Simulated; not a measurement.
Be4B: competing structures

Computed with DFT PBE, scalar-relativistic, plane waves, PAW. Settings: cutoff 420 eV, Γ-centred meshes no coarser than 0.19 Å⁻¹ for metals and 0.3 Å⁻¹ for insulators (2π included), Gaussian smearing.

These are static lattice energies at zero pressure. Larger cells and other orderings weren't all tried, so the list isn't exhaustive. The k mesh leaves about 4 meV/atom of noise in metals. No run is spin-polarised.

| # | started from | space group | atoms | V (Å³/atom) | ΔE (meV/atom) | gap on mesh (eV) | rattle test |
| --- | --- | --- | --- | --- | --- | --- | --- |
| 1 | database cell | P4/nmm (No. 129) | 10 | 7.9 | 0 | 0.00 | returns |
| 2 | a random cell | Cmmm (No. 65) | 5 | 7.9 | 63 | 0.00 | - |
| 3 | a random cell | Cm (No. 8) | 5 | 7.8 | 234 | 0.00 | - |
| 4 | sites of a reported ScAg4 cell | I4/m (No. 87) | 5 | 7.5 | 315 | 0.00 | - |

The lowest structure: Space group P4/nmm (No. 129), tetragonal, a = 3.347 Å, c = 7.008 Å. Around Be on Wyckoff site a (2 atoms of the primitive cell) lie 4 B at 2.05 Å, 2 Be at 2.13 Å and 4 Be at 2.37 Å; Be on Wyckoff site c (2 atoms of the primitive cell) has 4 Be at 2.08 Å, 1 B at 2.18 Å, 4 Be at 2.25 Å and 4 Be at 2.38 Å; around Be on Wyckoff site f (4 atoms of the primitive cell) lie 2 B at 1.92 Å and 9 Be at 2.08–2.37 Å (next Be at 2.74 Å); B has 4 Be at 1.92 Å, 4 Be at 2.05 Å and 1 Be at 2.18 Å. Its energy against the elements is -0.02 eV/atom. Formation energies are uncorrected and refer to the lowest elemental structures computed at the same level.

```xyz
10
Lattice="3.3470 0.0000 0.0000 0.0000 3.3470 0.0000 0.0000 0.0000 7.0083" Properties=species:S:1:pos:R:3 pbc="T T T"
Be    0.0000    0.0000    0.0000
Be    1.6735    1.6735    0.0000
Be    0.0000    1.6735    3.3701
Be    1.6735    0.0000    3.6381
Be    0.0000    0.0000    2.1343
Be    1.6735    1.6735    2.1343
Be    1.6735    1.6735    4.8740
Be    0.0000    0.0000    4.8740
B     0.0000    1.6735    1.1859
B     1.6735    0.0000    5.8224
```

The second: Space group Cmmm (No. 65), orthorhombic, a = 3.300 Å, b = 7.268 Å, c = 3.286 Å. Around Be on Wyckoff site i (2 atoms of the primitive cell) lie 2 B at 1.97 Å, 9 Be at 2.17–2.33 Å and 1 B at 2.55 Å; Be on Wyckoff site j (2 atoms of the primitive cell) has 2 B at 1.95 Å and 9 Be at 2.10–2.33 Å; around B lie 8 Be at 1.95–1.97 Å.

Timing: 8 of the runs behind this (inputs of 2 to 12 atoms) took 0.82 s to 4.2 min of wall time each (median 32 s), on 1 to 8 threads of various Arm Neoverse and Intel Xeon processors (where recorded). Launch command of the longest: `dft run input.yaml --threads 1 --pin off --max-ram 2560MiB --backend cpu --events-out ev --progress --plain --runs-dir out`. Some hosts were shared, so the times are rough. The program was a development build.
